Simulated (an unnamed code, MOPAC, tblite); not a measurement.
Wurtzite CdSe, band gap

Reference value: 1.73 eV (measured, temperature not stated, no zero-point or thermal correction; as tabulated in Abedi et al. (2022), arXiv:2211.14644).

### Question
What do GFN1-xTB, GFN2-xTB, IPEA1-xTB, PM7 semi-empirical Hartree-Fock (MOPAC), LDA+SOC, PBE+SOC, PBEsol+SOC, r²SCAN+SOC, HSE06+SOC give, and how far is each from the reference?

### Answer

```tsv
level (code)	value (eV)	cell (Å³/atom)	difference (eV)
GFN1-xTB (tblite)	0.00	29.72	-1.73
GFN2-xTB (tblite)	1.82	31.35	+0.09
IPEA1-xTB (tblite)	1.15	26.76	-0.58
PM7 semi-empirical Hartree-Fock (MOPAC)	4.68	31.04	+2.95
LDA+SOC (unnamed code)	0.27 (direct)	28.19	-1.46
PBE+SOC (unnamed code)	0.55 (direct)	28.19	-1.18
PBEsol+SOC (unnamed code)	0.42 (direct)	28.19	-1.31
r²SCAN+SOC (unnamed code)	1.05 (direct)	28.19	-0.68
HSE06+SOC (unnamed code)	1.47 (direct)	28.19	-0.26
```

Leaving aside GFN1-xTB (doubt noted below), GFN2-xTB (doubt noted below), IPEA1-xTB (doubt noted below), PM7 semi-empirical Hartree-Fock (MOPAC) (doubt noted below): Closest of the ranked levels: HSE06+SOC (-0.26 eV). Farthest off among them: LDA+SOC (-1.46 eV). Of the ranked levels only HSE06+SOC lands within 0.5 eV. All 5 levels lie below the reference.

Density-functional gaps are differences of (generalised) Kohn–Sham levels of a static lattice; semilocal ones lie below quasiparticle gaps as a rule. Measured gaps hold zero-point and thermal shifts unless a correction is named. Spin–orbit coupling is included only where a level's name says +SOC; with heavier elements it mostly lowers gaps and can invert bands. A gap of zero means that the bands touch or overlap; how far they overlap is not shown.  GFN1-xTB, GFN2-xTB, IPEA1-xTB, PM7 semi-empirical Hartree-Fock (MOPAC): the gap is read on the k mesh or supercell of the run alone and can be too large. GFN1-xTB, GFN2-xTB, PM7 semi-empirical Hartree-Fock (MOPAC): the method was fitted mainly to molecules. IPEA1-xTB: this parameter set was refitted to ionisation energies, not structures. PM7 semi-empirical Hartree-Fock (MOPAC): gaps of these semi-empirical methods are Hartree–Fock-like level differences, and their formation enthalpies are fitted 298 K values. Values are at the measured cell (atoms relaxed with PBEsol); GFN1-xTB at the level's own equilibrium cell; GFN2-xTB at the level's own relaxed cell; IPEA1-xTB at the level's own relaxed cell; PM7 semi-empirical Hartree-Fock (MOPAC) at the level's own equilibrium cell. Cutoffs and k meshes differ between the levels. The unnamed code's density-functional and Hartree–Fock values are scalar-relativistic unless marked +SOC, with PAW data made under PBE.

Differences are worked out from the printed values.

The unnamed code is a first-principles code.
